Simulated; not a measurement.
# AlH₄ (doublet): the correlation ladder at distance Al1–H4 along a hydrogen transfer = 1.805 Å, cc-pVTZ, part 2 of 2

Gaussian basis; cc-pVTZ, core rule «outside noble gas», up to 5 orbitals frozen. Earlier steps stand in the parts before.

## 11. CASSCF and MRCISD+Q(relaxed), 7 electrons in 8 orbitals

File in.yaml:

```yaml
crystal:
  periodic: [false, false, false]
  atoms:
    - {symbol: Al, position_ang: [-0.092858, 0.000000, 0.000000]}
    - {symbol: H, position_ang: [-0.885782, 1.373384, 0.000000]}
    - {symbol: H, position_ang: [-0.885782, -1.373384, 0.000000]}
    - {symbol: H, position_ang: [1.712142, 0.000000, 0.000000]}
    - {symbol: H, position_ang: [2.545142, 0.000000, 0.000000]}
basis:
  gaussian: {orbitals: cc-pVTZ}
magnetization: {spin_polarized: false, initial_magnetization: 1}
correlation: {method: fic_mrcisd_q_relaxed, electrons: outside_noble_gas, active_space: {window: {electrons: 7, orbitals: 8}, shells: [{species: Al, l: s, shell: 3}, {species: Al, l: p, shell: 3}, {species: H, l: s, shell: 1}]}}
```

Started as:

```
dft run in.yaml --threads 2 --pin off --events-out ev --progress --plain --max-ram 16896MiB --backend cuda --devices 0, --max-vram 18GiB
```

Log, cut to the lines that bear on the results:

```text
Functional definition: HF
  name "HF"
  cite "Fock, Z. Phys. 61, 126 (1930) doi:10.1007/BF01340294"
  parent pbe
[...]
1072 factors; integrals over basis functions are off by at most 1.7e-7 eV
[...]
mean field -6642.93434050 eV, -244.1233342708 hartree, gradient 3.2e-6 eV, S^2 0.750000; 6 other end points of the search recorded, 0 dependent functions left out
reference -6642.93434050 eV, -244.1233342708 hartree; 9, 8 occupied and 81, 82 virtual orbitals, 1072 factors
state -6644.34887779 eV, -244.1753175572 hartree
contracted CI cycle   1: correlation 0.00000000 eV, 0.0000000000 hartree, residual 1.34e1 eV
contracted CI cycle   2: correlation -2.22446710 eV, -0.0817476582 hartree, residual 3.44e0 eV
contracted CI cycle   3: correlation -2.36853064 eV, -0.0870418955 hartree, residual 1.25e0 eV
contracted CI cycle   4: correlation -2.38863372 eV, -0.0877806701 hartree, residual 3.99e-1 eV
contracted CI cycle   5: correlation -2.39112186 eV, -0.0878721075 hartree, residual 1.67e-1 eV
contracted CI cycle   6: correlation -2.39149879 eV, -0.0878859595 hartree, residual 6.38e-2 eV
contracted CI cycle   7: correlation -2.39156503 eV, -0.0878883938 hartree, residual 3.12e-2 eV
contracted CI cycle   8: correlation -2.39157991 eV, -0.0878889405 hartree, residual 1.56e-2 eV
contracted CI cycle   9: correlation -2.39158384 eV, -0.0878890850 hartree, residual 8.13e-3 eV
contracted CI cycle  10: correlation -2.39158493 eV, -0.0878891252 hartree, residual 4.23e-3 eV
contracted CI cycle  11: correlation -2.39158522 eV, -0.0878891357 hartree, residual 1.92e-3 eV
contracted CI cycle  12: correlation -2.39158528 eV, -0.0878891378 hartree, residual 9.06e-4 eV
state -6644.34887779 eV, -244.1753175572 hartree; corrected -6646.86082220 eV, -244.2676298116 hartree
Total energy: -6646.86082220 eV, -244.2676298116 hartree
Checks for a lower state left out: starts, orbital_swaps
```

Run time: 3.2 s. Hardware: 1 × H100 (card shared with other runs) with 2 threads of AMD EPYC 7R13, shared host; peak host memory 0.87 GiB.

From the report: 990 determinants; active occupations 1.98, 1.97, 1.97, 1.00, 0.03, 0.02, 0.02, 0.01.

## 12. CASSCF and NEVPT2, 7 electrons in 8 orbitals

in.yaml, as its differences from that of step 11:

```diff
@@ -11,2 +11,2 @@
 magnetization: {spin_polarized: false, initial_magnetization: 1}
-correlation: {method: fic_mrcisd_q_relaxed, electrons: outside_noble_gas, active_space: {window: {electrons: 7, orbitals: 8}, shells: [{species: Al, l: s, shell: 3}, {species: Al, l: p, shell: 3}, {species: H, l: s, shell: 1}]}}
+correlation: {method: sc_nevpt2, electrons: outside_noble_gas, active_space: {window: {electrons: 7, orbitals: 8}, shells: [{species: Al, l: s, shell: 3}, {species: Al, l: p, shell: 3}, {species: H, l: s, shell: 1}]}}
```

Started as:

```
dft run in.yaml --threads 1 --pin off --events-out ev --progress --plain --max-ram 2816MiB --backend cpu
```

Log:

```text
Functional definition: HF
  name "HF"
  cite "Fock, Z. Phys. 61, 126 (1930) doi:10.1007/BF01340294"
  parent pbe
  exchange = exact_x
  correlation = 0
1072 factors; integrals over basis functions are off by at most 1.7e-7 eV
mean field evaluation 1: about -6642.3063 eV, gradient 8.4e0 eV
mean field evaluation 2: about -6642.3113 eV, gradient 8.4e0 eV
mean field evaluation 4: about -6642.9328 eV, gradient 4.9e-1 eV
mean field evaluation 8: about -6642.9343 eV, gradient 1.4e-4 eV
mean field evaluation 16: about -6641.8923 eV, gradient 5.8e-3 eV
mean field evaluation 32: about -6641.8890 eV, gradient 4.8e-1 eV
mean field -6642.93434050 eV, -244.1233342708 hartree, gradient 3.2e-6 eV, S^2 0.750000; 6 other end points of the search recorded, 0 dependent functions left out
reference -6642.93434050 eV, -244.1233342708 hartree; 9, 8 occupied and 81, 82 virtual orbitals, 1072 factors
state -6644.34887779 eV, -244.1753175572 hartree
state -6644.34887779 eV, -244.1753175572 hartree; corrected -6646.07898876 eV, -244.2388979626 hartree
Total energy: -6646.07898876 eV, -244.2388979626 hartree
Checks for a lower state left out: starts, orbital_swaps
```

Run time: 5 s. Hardware: 1 thread of AMD EPYC 7R13, shared host; peak memory 0.28 GiB.

From the report: 990 determinants; active occupations 1.98, 1.97, 1.97, 1.00, 0.03, 0.02, 0.02, 0.01.

## 13. Natural occupations

Natural occupations of the CASSCF valence state about the gap (report; correlated orbitals 1 to 8): 1.976, 1.973, 1.972, 0.998, 0.031, 0.018, 0.017, 0.012. The count of effectively unpaired electrons, Σ n²(2 − n)², is 1.01; a single determinant of this spin has 1.

## 14. Misses and costs

The yardstick is UCCSDT(Q), where the cluster series has nearly closed. Rows without a time come out of other runs: HF, MP2 and CCSD of CCSD(T), CCSDT of CCSDT(Q), CASSCF and MRCISD of the multireference runs. The times of RCCSD(T), UCCSD(T) include forces.

Differences are taken before rounding.

```
                   method  energy from the lowest RHF (meV)  from UCCSDT(Q) (meV)         time
                      RHF                               0.0               +3905.3             
                      UHF                            -134.3               +3771.0             
                     RMP2                           -3071.8                +833.5             
                     UMP2                           -3061.5                +843.8             
                    RCCSD                           -3816.9                 +88.4             
                    UCCSD                           -3819.2                 +86.1             
                 RCCSD(T)                           -3885.0                 +20.3         18 s
                 UCCSD(T)                           -3884.8                 +20.5         17 s
                  BCCD(T)                           -3884.7                 +20.6  1.9 s (GPU)
                   RCCSDT                           -3902.9                  +2.3             
                   UCCSDT                           -3903.6                  +1.7             
                RCCSDT(Q)                           -3904.5                  +0.7    4 s (GPU)
                UCCSDT(Q)                           -3905.3                     0  3.8 s (GPU)
              CASSCF pair                            -546.2               +3359.1             
              NEVPT2 pair                           -3071.4                +833.9  1.5 s (GPU)
           CASSCF valence                           -1414.5               +2490.7             
           NEVPT2 valence                           -3144.7                +760.6          5 s
           MRCISD valence                           -3780.7                +124.6             
         MRCISD+Q valence                           -3896.7                  +8.6  3.3 s (GPU)
MRCISD+Q(relaxed) valence                           -3926.5                 -21.2  3.2 s (GPU)
```

Some runs used a GPU and others CPU threads alone; cost is compared among the GPU runs only.

Among the levels timed on like hardware and quicker than the yardstick, those that no quicker one beats, quickest first: NEVPT2 pair (1.5 s, +833.9 meV); BCCD(T) (1.9 s, +20.6 meV); MRCISD+Q valence (3.3 s, +8.6 meV).

Not comparable, so not listed: CASSCF and MRCISD+Q, 3 electrons in 3 orbitals (they don't share determinant, frozen orbitals or solution with the rows shown, or repeat one).

## 15. Results

This closing draws on all 2 parts.

| quantity | value |
| --- | --- |
| UCCSDT(Q) below the RHF energy | -3.9053 eV |
| RMP2 from UCCSDT(Q) | +833.5 meV |
| UMP2 from UCCSDT(Q) | +843.8 meV |
| RCCSD from UCCSDT(Q) | +88.4 meV |
| RCCSD(T) from UCCSDT(Q) | +20.3 meV |
| UCCSD(T) from UCCSDT(Q) | +20.5 meV |
| RCCSDT(Q) from UCCSDT(Q) | +0.7 meV |
| NEVPT2 pair from UCCSDT(Q) | +833.9 meV |
| NEVPT2 valence from UCCSDT(Q) | +760.6 meV |
| MRCISD+Q valence from UCCSDT(Q) | +8.6 meV |
| levels within 1 kcal/mol (43 meV) | RCCSD(T), UCCSD(T), BCCD(T), RCCSDT, UCCSDT, RCCSDT(Q), MRCISD+Q valence, MRCISD+Q(relaxed) valence |
| T1 diagnostic | 0.021 |
| effectively unpaired electrons | 1.01 |

RCCSD(T) lands +20.3 meV from the yardstick (0.5 % of the correlation energy). One determinant dominates. Of the multireference levels listed MRCISD+Q valence comes nearest in total energy (+8.6 meV), which doesn't show that its space is the better one. These misses are within one basis, not against nature; the frozen cores of restricted and unrestricted runs differ, which can shift their rows.

MRCISD+Q valence reaches 8.6 meV from the reference in 3.3 s, where UCCSDT(Q) took 3.8 s; the quickest level in the cost chart, NEVPT2 pair, takes 1.5 s and misses by 833.9 meV.
